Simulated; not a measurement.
According to plane-wave PAW LDA, V in the bcc (W type) structure (Im-3m) relaxes to a = 2.926 Å.

Electronic character: metallic (no gap).

An equation-of-state fit gives a bulk modulus of 210 GPa. The relaxed-ion elastic constants in GPa are C11 = 314, C12 = 158, C44 = 11.4. The elastic constants imply a Debye temperature near 295 K.

Measured, for comparison: a (Å) 3.021 [static lattice; 0 K; as given in Daniel Mejia-Rodriguez, S. B. Trickey, Physical review. B. (2018), arXiv:1807.09216] against 2.926; B₀ (GPa) 161 [static lattice; 0 K; as given in H. Levämäki, M. P. J. Punkkinen, K. Kokko et al., Physical Review B (2014), arXiv:1402.3671] against 210; C11 (GPa) 232 [0 K or low temperature; 0 K; as given in Rui Wang, Xiaoxiao Ma, Linfeng Zhang et al., Physical Review Materials (2022), arXiv:2209.12322] against 314. The calculation is for a static lattice.

Symmetry was held in the LDA relaxation. No spin polarisation was allowed. As this level gives no gap, shear constants depend on the k-mesh and smearing (Fermi–Dirac, 0.1 eV here). On the denser mesh and wider smearing of the elastic run this cell carries a stress of 0.4 GPa.

Potentials: the earlier of the program's two PAW sets. The files were generated under PBE; for other functionals the program regenerates the frozen cores, and for LDA and PBEsol the local potential too.
